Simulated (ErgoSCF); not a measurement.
# ClH (hydrogen chloride) at HSE(Ergo)/cc-pVTZ

Aim: the vertical ionisation energy of ClH (hydrogen chloride) at HSE(Ergo)/cc-pVTZ, from 2 runs. 

The calculation is run with ErgoSCF 3.8.

**What was measured.**

NIST CCCBDB quotes, for the gas: dipole moment 1.08 D.

How close the calculation comes is told at the end.

**1. The structure to begin with**

The species is ClH (2 atoms), typed as a singlet with charge 0. SMILES: `Cl`. The shape is that of a PBE0-D4/def2-TZVP optimisation.

Bond lengths: Cl1–H2 1.279 Å.

**2. A single-point energy at HSE(Ergo)/cc-pVTZ**

Input file job.ego:

```
# ClH, HSE
set_nthreads("env")
basis = "cc-pVTZ"
scf.max_number_of_iterations = 80
scf.output_mulliken_pop = 1
scf.convergence_threshold = 1e-06
tmpdir = "."
molecule_inline Angstrom
Cl 0.546000 -0.178500 0.280800
H  -0.546000 0.178500 -0.280800
EOF
run "HSE"
```

The basis set cc-pVTZ is read from a file made from the Basis Set Exchange's data (not shown).

Launch:

```bash
ergo < job.ego
```

Log:

```text
INMA ERGO version 3.8
[... 4 lines left out ...]
INMA  convergence_threshold := 1e-06
[... 18 lines left out ...]
INSC nuclearEnergy, energy_2el, energy = 7.034777, 74.594083, -164.902988
[... 2 lines left out ...]
INDE PURIFICATION CONVERGED after 26 iterations
[... 4 lines left out ...]
INSC nuclearEnergy, energy_2el, energy = 7.034777, 234.556719, -447.055369
[... 3 lines left out ...]
INDE PURIFICATION CONVERGED after 56 iterations
[... 4 lines left out ...]
INSC nuclearEnergy, energy_2el, energy = 7.034777, 154.769838, -456.628871
[... 3 lines left out ...]
INDE PURIFICATION CONVERGED after 33 iterations
[... 4 lines left out ...]
INSC nuclearEnergy, energy_2el, energy = 7.034777, 178.203797, -460.748279
[... 3 lines left out ...]
INDE PURIFICATION CONVERGED after 34 iterations
[... 4 lines left out ...]
INSC nuclearEnergy, energy_2el, energy = 7.034777, 182.088535, -460.830295
[... 3 lines left out ...]
INDE PURIFICATION CONVERGED after 34 iterations
[... 4 lines left out ...]
INSC nuclearEnergy, energy_2el, energy = 7.034777, 181.258256, -460.844145
[... 3 lines left out ...]
INDE PURIFICATION CONVERGED after 32 iterations
[... 4 lines left out ...]
INSC nuclearEnergy, energy_2el, energy = 7.034777, 181.705511, -460.846450
[... 3 lines left out ...]
INDE PURIFICATION CONVERGED after 32 iterations
[... 4 lines left out ...]
INSC nuclearEnergy, energy_2el, energy = 7.034777, 182.028197, -460.847213
[... 3 lines left out ...]
INDE PURIFICATION CONVERGED after 32 iterations
[... 4 lines left out ...]
INSC nuclearEnergy, energy_2el, energy = 7.034777, 182.076858, -460.847231
INSC Energy   9 =       -460.84723111594  ( diff     -0.000017663978326 )
INSC maxabs FDS-SDF is 0.000367
INSC using DIIS to get combined Fock matrix, number of iters used for DIIS:  9
INDE PURIFICATION CONVERGED after 32 iterations
INDE E(LUMO) - E(HOMO) >=          0.31436184008 =          8.55422149239 eV
INDE E(LUMO) - E(HOMO) <=          0.36031905002 =          9.80478088878 eV
INSC Beginning of SCF cycle 10
INDF Electrons:  17.9999944  -3e-07: xc energy -21.983461 (serial)
INSC nuclearEnergy, energy_2el, energy = 7.034777, 182.085142, -460.847232
INSC Energy  10 =       -460.84723153694  ( diff     -0.000000421001971 )
INSC maxabs FDS-SDF is 1.67e-05
INSC using DIIS to get combined Fock matrix, number of iters used for DIIS: 10
INDE PURIFICATION CONVERGED after 32 iterations
INDE E(LUMO) - E(HOMO) >=          0.31437661581 =          8.55462356029 eV
INDE E(LUMO) - E(HOMO) <=          0.36032764370 =          9.80501473470 eV
INSC Beginning of SCF cycle 11
INDF Electrons:  17.9999944  -3e-07: xc energy -21.983483 (serial)
INSC nuclearEnergy, energy_2el, energy = 7.034777, 182.085486, -460.847232
INSC Energy  11 =       -460.84723153771  ( diff     -0.000000000765851 )
INSC maxabs FDS-SDF is 3.53e-06
INSC using DIIS to get combined Fock matrix, number of iters used for DIIS: 10
INDE PURIFICATION CONVERGED after 32 iterations
INDE E(LUMO) - E(HOMO) >=          0.31437894300 =          8.55468688657 eV
INDE E(LUMO) - E(HOMO) <=          0.36032894194 =          9.80505006158 eV
INSC Beginning of SCF cycle 12
INDF Electrons:  17.9999944  -3e-07: xc energy -21.983486 (serial)
INSC nuclearEnergy, energy_2el, energy = 7.034777, 182.085537, -460.847232
INSC Energy  12 =       -460.84723153774  ( diff     -0.000000000031662 )
INSC maxabs FDS-SDF is 4.78e-07
RESC CONVERGED after  12 iterations.
RESC FINAL ENERGY:       -460.84723153774
TISC Main SCF loop took     20.47 usr cpu s       0.14 sys cpu s      20.68 wall s
INSC SCF: dipole_moment_x [atomic units] =      -0.40876803
INSC SCF: dipole_moment_y [atomic units] =       0.13363533
INSC SCF: dipole_moment_z [atomic units] =      -0.21022417
INSC Sum of Mulliken charges (electrons):      18.0000000
INSC Mulliken charge of atom 0 =      -0.1651207
INSC Mulliken charge of atom 1 =       0.1651207
INSC Sum of Mulliken atomic charges:      -0.0000000
```

It took 22 s on 1 thread of Intel Xeon at 2.50GHz (Skylake/Cascade Lake), shared host.

**3. The doublet cation**

Input file job.ego:

```
set_nthreads("env")
tmpdir = "."
scf.convergence_threshold = 1e-06
spin_polarization = 1
scf.max_number_of_iterations = 80
basis = "cc-pVTZ"
scf.output_mulliken_pop = 1
charge = 1
molecule_inline Angstrom
Cl       0.546000      -0.178500       0.280800
H       -0.546000       0.178500      -0.280800
EOF
run "HSE"
```

The basis set cc-pVTZ is read from a file made from the Basis Set Exchange's data (not shown).

Launch:

```bash
ergo job.ego
```

Log:

```text
INMA ERGO version 3.8
INMA reading input from file job.ego
INMA  convergence_threshold := 1e-06
INMA  spin_polarization := 1
INMA  max_number_of_iterations := 80
INMA  basis := cc-pVTZ
INMA Basis really set to cc-pVTZ
INMA  output_mulliken_pop := 1
INMA  charge := 1
INMA Cl (charge=17.0) 1.031790 -0.337316 0.530635
INMA H (charge=1.0) -1.031790 0.337316 -0.530635
INMA running HSE
INDF      This is a DFT calculation of type: HSE
INDF                 Pbex : 1
INDF                 PBEC : 1
INMA Running HSE
INSC SCF_general constructor, number of basis functions: 48
INSC Min internuclear distance:      2.41657 a.u.  =      1.27879 Angstrom
INSC Max internuclear distance:      2.41657 a.u.  =      1.27879 Angstrom
INSC Euclidean norm of overlap matrix =          4.60531742820  (acc 1.49e-08)
INSC Euclidean norm of invCholFactor after truncation =         21.04271143854
INSC Beginning of SCF cycle 1
INDF Grid for charge 17: 39 radial points, 9486 total, r=17.074950
INDF Grid for charge 1: 29 radial points, 2902 total, r=12.621360
INDF Generating Turbo grid Radint = 5e-09 AngInt: [ 6 29 ]
INDF Grid pruned from 12388 to 12348 grid points.
INDF Electrons:  17.0000053   3e-07:  U-xc energy -8.226789 (serial)
INSC nuclearEnergy, energy_2el, energy = 7.034777, 66.194627, -159.606230
INSC Energy   1 =       -159.60623008211
INSC maxabs FDS-SDF (alpha) is     3.81
INSC maxabs FDS-SDF (beta ) is     3.38
INDE PURIFICATION CONVERGED after 26 iterations
INDE E(LUMO) - E(HOMO) >=          1.94740843942 =         52.99168347697 eV
INDE E(LUMO) - E(HOMO) <=          2.20666497730 =         60.04641329991 eV
INDE PURIFICATION CONVERGED after 40 iterations
INDE E(LUMO) - E(HOMO) >=          0.12714507475 =          3.45979375476 eV
INDE E(LUMO) - E(HOMO) <=          0.13822335436 =          3.76124910177 eV
INSC <S2>_exact =   0.750, <S2> =          0.75000095305
INSC Beginning of SCF cycle 2
INDF Electrons:  17.0000014   8e-08:  U-xc energy -24.763366 (serial)
[... 5 lines left out ...]
INDE PURIFICATION CONVERGED after 39 iterations
[... 8 lines left out ...]
INSC nuclearEnergy, energy_2el, energy = 7.034777, 160.408960, -458.823760
[... 7 lines left out ...]
INDE PURIFICATION CONVERGED after 44 iterations
[... 10 lines left out ...]
INDE PURIFICATION CONVERGED after 32 iterations
[... 8 lines left out ...]
INSC nuclearEnergy, energy_2el, energy = 7.034777, 175.176830, -460.369664
[... 7 lines left out ...]
INDE PURIFICATION CONVERGED after 40 iterations
[... 10 lines left out ...]
INDE PURIFICATION CONVERGED after 32 iterations
[... 8 lines left out ...]
INSC nuclearEnergy, energy_2el, energy = 7.034777, 174.923688, -460.375310
[... 7 lines left out ...]
INDE PURIFICATION CONVERGED after 38 iterations
[... 10 lines left out ...]
INDE PURIFICATION CONVERGED after 32 iterations
[... 8 lines left out ...]
INSC nuclearEnergy, energy_2el, energy = 7.034777, 174.929155, -460.375320
[... 7 lines left out ...]
INDE PURIFICATION CONVERGED after 38 iterations
[... 10 lines left out ...]
INDE PURIFICATION CONVERGED after 32 iterations
INDE E(LUMO) - E(HOMO) >=          0.40348315501 =         10.97933602721 eV
INDE E(LUMO) - E(HOMO) <=          0.44001405625 =         11.97339249548 eV
INDE PURIFICATION CONVERGED after 38 iterations
INDE E(LUMO) - E(HOMO) >=          0.09617618959 =          2.61708745503 eV
INDE E(LUMO) - E(HOMO) <=          0.10224824785 =          2.78231657856 eV
INSC <S2>_exact =   0.750, <S2> =          0.75472030971
INSC Beginning of SCF cycle 11
INDF Electrons:  16.9999945  -3e-07:  U-xc energy -21.703259 (serial)
INSC nuclearEnergy, energy_2el, energy = 7.034777, 174.928464, -460.375320
INSC Energy  11 =       -460.37531975644  ( diff     -0.000000000265345 )
INSC maxabs FDS-SDF (alpha) is 1.74e-06
INSC maxabs FDS-SDF (beta ) is 1.56e-06
INSC using DIIS to get combined Fock matrix, number of iters used for DIIS: 10
INDE PURIFICATION CONVERGED after 32 iterations
INDE E(LUMO) - E(HOMO) >=          0.40348280494 =         10.97932650129 eV
INDE E(LUMO) - E(HOMO) <=          0.44001358173 =         11.97337958317 eV
INDE PURIFICATION CONVERGED after 38 iterations
INDE E(LUMO) - E(HOMO) >=          0.09617573860 =          2.61707518311 eV
INDE E(LUMO) - E(HOMO) <=          0.10224795935 =          2.78230872805 eV
INSC <S2>_exact =   0.750, <S2> =          0.75472020449
INSC Beginning of SCF cycle 12
INDF Electrons:  16.9999945  -3e-07:  U-xc energy -21.703258 (serial)
INSC nuclearEnergy, energy_2el, energy = 7.034777, 174.928447, -460.375320
INSC Energy  12 =       -460.37531975646  ( diff     -0.000000000025125 )
INSC maxabs FDS-SDF (alpha) is 2.61e-07
INSC maxabs FDS-SDF (beta ) is 3.81e-07
RESC CONVERGED after  12 iterations.
RESC FINAL ENERGY:       -460.37531975646
RESC FINAL <S2> =          0.75472020449
TISC Main SCF loop took     34.91 usr cpu s       0.23 sys cpu s      35.25 wall s
INSC SCF: dipole_moment_x [atomic units] =       0.41450507
INSC SCF: dipole_moment_y [atomic units] =      -0.13550969
INSC SCF: dipole_moment_z [atomic units] =       0.21317544
INSC Sum of Mulliken charges (electrons):      17.0000000
INSC Mulliken charge of atom 0 =       0.7179051
INSC Mulliken charge of atom 1 =       0.2820949
INSC Sum of Mulliken atomic charges:       1.0000000
INSC Mulliken spin density of atom 0 =       1.0206383
INSC Mulliken spin density of atom 1 =      -0.0206383
INSC Sum of Mulliken atomic spin densities:       1.0000000
```

Wall time 36 s (1 thread of Intel Xeon at 2.50GHz (Skylake/Cascade Lake), shared host).

**4. Summary of results**

At HSE(Ergo)/cc-pVTZ:

| quantity | value |
| --- | --- |
| singlet ClH: total energy | -460.84723 Eh |
| singlet ClH: dipole moment | 1.22 D |
| doublet cation: total energy | -460.37532 Eh |
| doublet cation: ⟨S²⟩ | 0.755 |
| vertical ionisation energy (to the doublet cation) | 12.841 eV |

What this shows: The vertical ionisation energy comes to 12.84 eV (1239 kJ/mol). At HSE(Ergo)/cc-pVTZ: The measured dipole moment is 1.08 D (NIST CCCBDB); the computed value is 0.14 D (13 %) too high.
